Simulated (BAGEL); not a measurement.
# B3LYP/aug-cc-pVTZ (density fitting with qzvpp-jkfit) run of H2S (SMILES S)

What is the energy change on altering one bond length of H2S at B3LYP/aug-cc-pVTZ (density fitting with qzvpp-jkfit)? 

Program for the calculation: BAGEL 1.2.2.

13 further runs of the same task are left out: 13 set aside as unsound or not needed.

**The experiment to reproduce.**

NIST CCCBDB quotes, for the gas: dipole moment 0.97 D.

The results are compared with them further down.

**1. Starting point**

H2S: 3 atoms, total charge 0, spin state singlet. As SMILES, `S`. The shape is that of a PBE0-D4/def2-TZVP optimisation.

Bond lengths: S1–H2 1.341 Å, S1–H3 1.341 Å. Angles: H2–S1–H3 92.3°.

**2. The energy at B3LYP/aug-cc-pVTZ (density fitting with qzvpp-jkfit)**

dft.json

```json
{ "bagel" : [

{
  "title" : "molecule",
  "basis" : "aug-cc-pvtz.json",
  "df_basis" : "qzvpp-jkfit",
  "angstrom" : true,
  "geometry" : [
    { "atom" : "S", "xyz" : [       0.495500,      -0.280600,       0.243900 ] },
    { "atom" : "H", "xyz" : [       0.097900,       0.997700,       0.162400 ] },
    { "atom" : "H", "xyz" : [      -0.593400,      -0.717100,      -0.406300 ] }
  ]
},

{ "title" : "ks", "xc_func" : "b3lyp" },

{ "title" : "print", "file" : "orbitals.molden", "orbitals" : true }

]}
```

The basis set aug-cc-pVTZ is read from a file made from the Basis Set Exchange's data (not shown).

On the command line:

```
BAGEL_NUM_THREADS=1 BAGEL dft.json > dft.out
```

Log:

```text
* using 1 threads per process

  ===============================================================
  ===============================================================

  *** Geometry ***

  { "atom" : "S", "xyz" : [      0.936359,     -0.530257,      0.460904 ] },
  { "atom" : "H", "xyz" : [      0.185004,      1.885380,      0.306892 ] },
  { "atom" : "H", "xyz" : [     -1.121363,     -1.355123,     -0.767796 ] },

  Number of auxiliary basis functions:      164

  Since a DF basis is specified, we compute 2- and 3-index integrals:
    o Being stored without compression. Storage requirement is 0.012 GB

  Number of basis functions:       96
  Number of electrons      :       18

    * METHOD: MOLECULE                             0.07

  *** Kohn-Sham DFT ***

    * Removing 3075 points whose weight is below 1.00e-10
    * Grid points: 41643

  === Nuclear Repulsion ===
    12.8990794789

       - DIIS with orbital gradients will be used.

  === KS iteration (b3lyp / aug-cc-pvtz.json) ===
      0       -381.56971318          0.07236424           0.15
      1       -391.08952437          0.15787372           0.13
      2       -395.32900349          0.08319962           0.12
      3       -399.03132319          0.03810991           0.12
      4       -399.41142865          0.00844053           0.12
      5       -399.42890258          0.00400106           0.12
      6       -399.43223170          0.00037732           0.14
      7       -399.43226497          0.00007835           0.13
      8       -399.43226679          0.00000229           0.12
      9       -399.43226679          0.00000092           0.12
     10       -399.43226679          0.00000028           0.12
     11       -399.43226679          0.00000001           0.12
     12       -399.43226679          0.00000000           0.12
    * SCF iteration converged.

    * Permanent dipole moment:
           (    0.311550,    -0.176456,     0.153361) a.u.

    * METHOD: KS                                   1.92

    * METHOD: PRINT                                0.02

  ===============================================================
```

Run time: 2.3 s. Hardware: 1 thread of Intel Xeon Platinum 8259CL at 2.50GHz (Skylake/Cascade Lake), shared host; peak memory 0.2 GiB.

**3. The distorted shape at the same level**

input.json

```json
{ "bagel": [

{
  "title": "molecule",
  "basis": "aug-cc-pvtz.json",
  "df_basis": "qzvpp-jkfit",
  "angstrom": true,
  "geometry": [
    { "atom": "S", "xyz": [       0.822132,      -0.149665,       0.438938 ] },
    { "atom": "H", "xyz": [       0.424532,       1.128635,       0.357438 ] },
    { "atom": "H", "xyz": [      -0.593400,      -0.717100,      -0.406300 ] }
  ]
},

{
  "title": "ks",
  "xc_func": "b3lyp"
},

{
  "title": "print",
  "file": "orbitals.molden",
  "orbitals": true
}

]}
```

The basis set aug-cc-pVTZ is read from a file made from the Basis Set Exchange's data (not shown).

On the command line:

```
BAGEL_NUM_THREADS=1 BAGEL input.json > input.out
```

Log:

```text
* using 1 threads per process

  ===============================================================
  ===============================================================

  *** Geometry ***

  { "atom" : "S", "xyz" : [      1.553604,     -0.282826,      0.829473 ] },
  { "atom" : "H", "xyz" : [      0.802249,      2.132811,      0.675460 ] },
  { "atom" : "H", "xyz" : [     -1.121363,     -1.355123,     -0.767796 ] },

  Number of auxiliary basis functions:      164

  Since a DF basis is specified, we compute 2- and 3-index integrals:
    o Being stored without compression. Storage requirement is 0.012 GB

  Number of basis functions:       96
  Number of electrons      :       18

    * METHOD: MOLECULE                             0.07

  *** Kohn-Sham DFT ***

    * Removing 2721 points whose weight is below 1.00e-10
    * Grid points: 41997

  === Nuclear Repulsion ===
    11.4049361818

       - DIIS with orbital gradients will be used.

  === KS iteration (b3lyp / aug-cc-pvtz.json) ===
      0       -381.82668847          0.06478911           0.17
      1       -390.91279288          0.14722907           0.19
      2       -395.02646652          0.07611189           0.18
      3       -398.68282848          0.04623125           0.14
      4       -399.35205301          0.01019772           0.23
      5       -399.37676217          0.00770807           0.21
      6       -399.39018311          0.00219391           0.16
      7       -399.39121136          0.00094311           0.13
      8       -399.39145788          0.00007235           0.13
      9       -399.39145964          0.00001417           0.13
     10       -399.39145969          0.00000160           0.13
     11       -399.39145969          0.00000034           0.13
     12       -399.39145969          0.00000007           0.18
     13       -399.39145969          0.00000004           0.16
     14       -399.39145969          0.00000001           0.14
    * SCF iteration converged.

    * Permanent dipole moment:
           (    0.293095,    -0.184012,     0.142307) a.u.

    * METHOD: KS                                   2.78

    * METHOD: PRINT                                0.02

  ===============================================================
```

Wall time 3.3 s (1 thread of Intel Xeon Platinum 8259CL at 2.50GHz (Skylake/Cascade Lake), shared host); peak memory 0.2 GiB.

**4. What came out**

Level: B3LYP/aug-cc-pVTZ (density fitting with qzvpp-jkfit).

| quantity | value |
| --- | --- |
| first shape: total energy | -399.43227 Eh |
| first shape: dipole moment | 0.99 D |
| first shape: HOMO energy | -7.33 eV |
| first shape: LUMO energy | -0.59 eV |
| first shape: HOMO–LUMO gap | 6.73 eV |
| distorted shape: total energy | -399.39146 Eh |
| distorted shape: dipole moment | 0.95 D |
| distorted shape: HOMO energy | -7.29 eV |
| distorted shape: LUMO energy | -2.16 eV |
| distorted shape: HOMO–LUMO gap | 5.13 eV |
| energy change with the S1–H3 bond stretched from 1.341 to 1.744 Å | 1.110 eV |

What this shows: With the S1–H3 bond stretched from 1.341 to 1.744 Å the energy rises by 1.11 eV (26 kcal/mol). The first shape isn't relaxed at this level, so the change isn't measured from a minimum. The measured dipole moment is 0.97 D (NIST CCCBDB); the computed value is 0.02 D (2.1 %) too high.
